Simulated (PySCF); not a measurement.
# C₂H₆O₃S: electronic excitations at several levels of theory, part 2 of 2

PySCF 2.14.0. Atoms count from 0. The steps go on from the part before.

## 6. Excited states and response: B3LYP/def2-SVPD

Job settings and geometry (Å):

```
{"job": {"kind": "uv", "xc": "B3LYP", "basis": "def2-SVPD", "ip": true}, "charge": 0, "multiplicity": 1}
C     -2.466235     0.041919     0.091275
O     -1.176623     0.563464    -0.171383
S      0.030899    -0.223784     0.630435
O      0.052923    -1.618845     0.185450
O      1.136083     0.629430    -0.248134
C      2.475718     0.253522     0.013469
H     -2.539764    -1.015372    -0.209614
H     -3.164941     0.638018    -0.508932
H     -2.741072     0.138588     1.156814
H      2.648457    -0.808265    -0.225309
H      3.101216     0.875444    -0.638958
H      2.758812     0.443120     1.064159
```

With the program's defaults for keys left out, this is: TDDFT B3LYP/def2-SVPD, vertical, gas phase, core orbitals frozen in the response.

The log of the run:

```text
coarse grid: 10776 points
cycle   1  E = -702.9739049163  dE =  1.066e+00  |g| = 1.082e+00  |ddm| = 4.531e+00
cycle   2  E = -702.1914859672  dE =  7.824e-01  |g| = 2.237e+00  |ddm| = 2.907e+00
cycle   3  E = -703.1704420689  dE = -9.790e-01  |g| = 3.831e-01  |ddm| = 2.090e+00
cycle   4  E = -703.1950222958  dE = -2.458e-02  |g| = 1.664e-01  |ddm| = 4.677e-01
cycle   5  E = -703.2002367647  dE = -5.214e-03  |g| = 2.090e-02  |ddm| = 1.592e-01
cycle   6  E = -703.2003302566  dE = -9.349e-05  |g| = 6.391e-03  |ddm| = 3.052e-02
cycle   7  E = -703.2003393460  dE = -9.089e-06  |g| = 1.385e-03  |ddm| = 8.171e-03
final grid: 100024 points
cycle   8  E = -703.3030639916  dE = -2.394e-05  |g| = 6.740e-03  |ddm| = 5.959e-02
cycle   9  E = -703.3030533047  dE =  1.069e-05  |g| = 9.964e-03  |ddm| = 1.576e-02
cycle  10  E = -703.3030731275  dE = -1.982e-05  |g| = 1.891e-03  |ddm| = 9.186e-03
cycle  11  E = -703.3030738172  dE = -6.896e-07  |g| = 3.564e-04  |ddm| = 1.684e-03
cycle  12  E = -703.3030738368  dE = -1.967e-08  |g| = 1.774e-04  |ddm| = 5.028e-04
cycle  13  E = -703.3030738431  dE = -6.275e-09  |g| = 2.656e-05  |ddm| = 1.648e-04
cycle  14  E = -703.3030738432  dE = -1.232e-10  |g| = 1.205e-05  |ddm| = 4.432e-05
converged SCF energy = -703.3030738432

Static polarisability (au): isotropic 61.226, principal 49.655 56.166 77.858

Singlet excitations
state   eV       nm        f      main configurations
  1   5.8159    213.2   0.06937   H->L 0.95
  2   6.5284    189.9   0.00157   H-1->L 0.95
  3   6.6323    186.9   0.00462   H-2->L 0.96
  4   6.9733    177.8   0.01436   H->L+1 0.72, H-3->L 0.18
  5   7.3010    169.8   0.02944   H->L+2 0.62, H->L+1 0.20, H-3->L 0.15
  6   7.5760    163.7   0.06067   H->L+4 0.38, H-3->L 0.22, H->L+3 0.18
  7   7.6094    162.9   0.01705   H->L+3 0.79, H->L+4 0.12
  8   7.7961    159.0   0.00966   H-1->L+1 0.75, H-1->L+2 0.13
  9   7.8182    158.6   0.06157   H->L+4 0.44, H-3->L 0.25, H->L+2 0.13
 10   8.0309    154.4   0.01886   H-2->L+1 0.75, H->L+5 0.08

Triplet excitations (Tamm-Dancoff, eV): 4.7363 6.0051 6.1972 6.2738
Vertical ionisation energy (delta-SCF) = 10.0027 eV
```

It took 2.4 min on 1 thread of Arm Neoverse V1, shared host; peak memory 0.73 GiB.

Key values: HOMO -7.65 eV, LUMO -0.77 eV; lowest singlet 5.82 eV.

## 7. Excited states and response: PBE0/def2-SVPD

Settings changed since step 6:

```diff
@@ -1,2 +1,2 @@
-{"job": {"kind": "uv", "xc": "B3LYP", "basis": "def2-SVPD", "ip": true}, "charge": 0, "multiplicity": 1}
+{"job": {"kind": "uv", "xc": "PBE0", "basis": "def2-SVPD", "ip": true}, "charge": 0, "multiplicity": 1}
 C     -2.466235     0.041919     0.091275
```

With the program's defaults for keys left out, this is: TDDFT PBE0/def2-SVPD, vertical, gas phase, core orbitals frozen in the response.

The log of the run:

```text
coarse grid: 10776 points
cycle   1  E = -702.5325095116  dE =  1.053e+00  |g| = 9.818e-01  |ddm| = 4.388e+00
cycle   2  E = -702.0078850530  dE =  5.246e-01  |g| = 1.890e+00  |ddm| = 2.577e+00
cycle   3  E = -702.7010337617  dE = -6.931e-01  |g| = 3.099e-01  |ddm| = 1.793e+00
cycle   4  E = -702.7175206409  dE = -1.649e-02  |g| = 1.241e-01  |ddm| = 3.846e-01
cycle   5  E = -702.7204633454  dE = -2.943e-03  |g| = 1.371e-02  |ddm| = 1.231e-01
cycle   6  E = -702.7205022721  dE = -3.893e-05  |g| = 3.938e-03  |ddm| = 2.030e-02
cycle   7  E = -702.7205057083  dE = -3.436e-06  |g| = 9.737e-04  |ddm| = 5.490e-03
final grid: 100024 points
cycle   8  E = -702.8148773227  dE = -2.155e-05  |g| = 1.164e-02  |ddm| = 6.248e-02
cycle   9  E = -702.8148533844  dE =  2.394e-05  |g| = 1.623e-02  |ddm| = 2.510e-02
cycle  10  E = -702.8149038044  dE = -5.042e-05  |g| = 1.861e-03  |ddm| = 1.474e-02
cycle  11  E = -702.8149045633  dE = -7.589e-07  |g| = 2.527e-04  |ddm| = 2.108e-03
cycle  12  E = -702.8149045706  dE = -7.254e-09  |g| = 1.747e-04  |ddm| = 3.551e-04
cycle  13  E = -702.8149045762  dE = -5.620e-09  |g| = 4.122e-05  |ddm| = 1.753e-04
cycle  14  E = -702.8149045765  dE = -3.383e-10  |g| = 9.152e-06  |ddm| = 5.513e-05
converged SCF energy = -702.8149045765

Static polarisability (au): isotropic 60.499, principal 49.048 55.453 76.996

Singlet excitations
state   eV       nm        f      main configurations
  1   5.8898    210.5   0.07139   H->L 0.95
  2   6.7024    185.0   0.00163   H-1->L 0.94
  3   6.7878    182.7   0.00419   H-2->L 0.96
  4   7.1344    173.8   0.01648   H->L+1 0.66, H-3->L 0.19, H->L+2 0.10
  5   7.5332    164.6   0.03827   H->L+2 0.62, H->L+1 0.23, H-3->L 0.12
  6   7.7714    159.5   0.07748   H->L+4 0.43, H-3->L 0.30, H->L+2 0.10
  7   7.9092    156.8   0.00209   H->L+3 0.94
  8   7.9928    155.1   0.04810   H->L+4 0.34, H-1->L+1 0.20, H-3->L 0.18
  9   8.0038    154.9   0.02311   H-1->L+1 0.52, H->L+4 0.13, H-1->L+2 0.12
 10   8.2430    150.4   0.01444   H-2->L+1 0.70, H-2->L+2 0.11

Triplet excitations (Tamm-Dancoff, eV): 4.7080 6.1000 6.2153 6.3873
Vertical ionisation energy (delta-SCF) = 9.9857 eV
```

It took 2.3 min on 1 thread of Arm Neoverse V1, shared host; peak memory 0.73 GiB.

Key values: HOMO -7.86 eV, LUMO -0.51 eV; lowest singlet 5.89 eV.

## 8. Ultraviolet spectrum: BHandHLYP/def2-SVPD

Settings changed since step 7:

```diff
@@ -1,2 +1,2 @@
-{"job": {"kind": "uv", "xc": "PBE0", "basis": "def2-SVPD", "ip": true}, "charge": 0, "multiplicity": 1}
+{"job": {"kind": "uv", "xc": "BHandHLYP", "basis": "def2-SVPD", "ip": true}, "charge": 0, "multiplicity": 1}
 C     -2.466235     0.041919     0.091275
```

With the program's defaults for keys left out, this is: TDDFT BHandHLYP/def2-SVPD, vertical, gas phase, core orbitals frozen in the response.

The log of the run:

```text
coarse grid: 10776 points
cycle   1  E = -702.8601989444  dE =  1.124e+00  |g| = 9.489e-01  |ddm| = 4.345e+00
cycle   2  E = -702.7089051262  dE =  1.513e-01  |g| = 1.306e+00  |ddm| = 2.063e+00
cycle   3  E = -703.0329526476  dE = -3.240e-01  |g| = 1.599e-01  |ddm| = 1.199e+00
cycle   4  E = -703.0366699672  dE = -3.717e-03  |g| = 8.378e-02  |ddm| = 2.055e-01
cycle   5  E = -703.0380168420  dE = -1.347e-03  |g| = 1.010e-02  |ddm| = 8.149e-02
cycle   6  E = -703.0380410806  dE = -2.424e-05  |g| = 2.156e-03  |ddm| = 1.416e-02
cycle   7  E = -703.0380427846  dE = -1.704e-06  |g| = 5.603e-04  |ddm| = 4.585e-03
final grid: 100024 points
cycle   8  E = -703.1043408527  dE = -1.226e-05  |g| = 2.286e-03  |ddm| = 3.726e-02
cycle   9  E = -703.1043409169  dE = -6.416e-08  |g| = 2.353e-03  |ddm| = 5.838e-03
cycle  10  E = -703.1043419589  dE = -1.042e-06  |g| = 3.774e-04  |ddm| = 2.331e-03
cycle  11  E = -703.1043419851  dE = -2.617e-08  |g| = 1.605e-04  |ddm| = 4.884e-04
cycle  12  E = -703.1043419902  dE = -5.043e-09  |g| = 6.156e-05  |ddm| = 1.949e-04
cycle  13  E = -703.1043419909  dE = -7.651e-10  |g| = 1.152e-05  |ddm| = 6.008e-05
converged SCF energy = -703.1043419909

Static polarisability (au): isotropic 58.381, principal 47.369 53.766 74.008

Singlet excitations
state   eV       nm        f      main configurations
  1   6.2116    199.6   0.08420   H->L 0.87
  2   7.4244    167.0   0.00165   H-1->L 0.61, H->L+2 0.15
  3   7.4735    165.9   0.00452   H-2->L 0.84
  4   7.7837    159.3   0.02409   H->L+2 0.27, H-1->L 0.23, H->L+1 0.20
  5   8.1202    152.7   0.06239   H->L+1 0.62, H->L+2 0.19
  6   8.3674    148.2   0.08346   H-3->L 0.50, H->L+2 0.19, H->L+4 0.11
  7   8.6481    143.4   0.07097   H->L+4 0.56, H->L+5 0.13
  8   8.6853    142.8   0.00259   H->L+3 0.79
  9   8.8152    140.6   0.00147   H-1->L+2 0.41, H-1->L+1 0.25, H-1->L+6 0.11
 10   9.0128    137.6   0.00866   H-2->L+1 0.26, H->L+5 0.24, H->L+4 0.13

Triplet excitations (Tamm-Dancoff, eV): 4.9413 6.5129 6.6391 7.0015
Vertical ionisation energy (delta-SCF) = 10.1545 eV
```

Run time: 98 s. Hardware: 1 thread of Arm Neoverse V1, shared host; peak memory 0.73 GiB.

Key values: HOMO -9.24 eV, LUMO 0.48 eV; lowest singlet 6.21 eV.

## 9. Run by run: electronic excitations

Excitations and ground-state properties, with basis size and wall time:

| run | lowest singlet (eV) | brightest (eV) | f | gap (eV) | α (Å³) | μ (D) | functions | time |
| --- | --- | --- | --- | --- | --- | --- | --- | --- |
| HF/def2-SVPD | 6.84 | 6.84 | 0.119 | 13.69 | 8.23 | 1.92 | 184 | 18 s |
| LDA/def2-SVPD | 5.49 | 5.49 | 0.062 | 4.89 | 9.50 | 1.43 | 184 | 2 min |
| PBE/def2-SVPD | 5.53 | 6.99 | 0.069 | 4.98 | 9.43 | 1.41 | 184 | 3 min |
| B3LYP/def2-SVPD | 5.82 | 5.82 | 0.069 | 6.88 | 9.07 | 1.59 | 184 | 2.4 min |
| PBE0/def2-SVPD | 5.89 | 7.77 | 0.077 | 7.35 | 8.97 | 1.55 | 184 | 2.3 min |
| BHandHLYP/def2-SVPD | 6.21 | 6.21 | 0.084 | 9.72 | 8.65 | 1.74 | 184 | 98 s |

Measured dipole: 3.09 D (gas; NIST CCCBDB Release 22 (SRD 101), experimental dipoles).

## 10. What came out

What follows sums up all 2 parts.

```
                            quantity                        value
rotational constants (main isotopes)         6.97, 2.02, 1.69 GHz
       lowest singlet (HF/def2-SVPD)  6.84 eV (181 nm), f = 0.119
                      lowest triplet                      5.13 eV
   vertical ionisation energy (ΔSCF)                      9.25 eV
         range of the lowest singlet              5.49 to 6.84 eV
```

Single values in the summary come from the first run of each kind that ended normally (HF/def2-SVPD), which need not be the best level. The optimisation took 9 steps and gained 0.717 eV; among the close pairs (by a distance rule), O1–S2 changed most, from 1.563 to 1.649 Å. The first singlet state (HOMO→LUMO+4 0.41, HOMO→LUMO+1 0.26) lies at 6.84 eV and is bright. The lowest triplet lies 1.71 eV below the lowest singlet (triplets in Tamm-Dancoff, singlets in full TDDFT). At HF/def2-SVPD, the highest states lie near or above the ionisation energy, where they hang on the basis. The orbital energy would give 11.38 eV for ionisation, ΔSCF gives 9.25 eV. The dipole moment, 1.92 D, compares with 3.09 D measured (one conformer here). The lowest singlet runs from 5.49 eV (LDA/def2-SVPD) to 6.84 eV (HF/def2-SVPD), while the orbital gap spans 4.89 to 13.69 eV: the excitation energy moves far less from run to run than the orbital gap does. The lowest state need not be the same one in every run. The runs solved for a few states only, so the brightest column depends on that window. For the measured dipole, HF/def2-SVPD misses least (1.2 D, 18 s) and PBE/def2-SVPD most (1.7 D, 3 min). One molecule ranks no method: errors cancel, and vibration and temperature are missing from all runs.
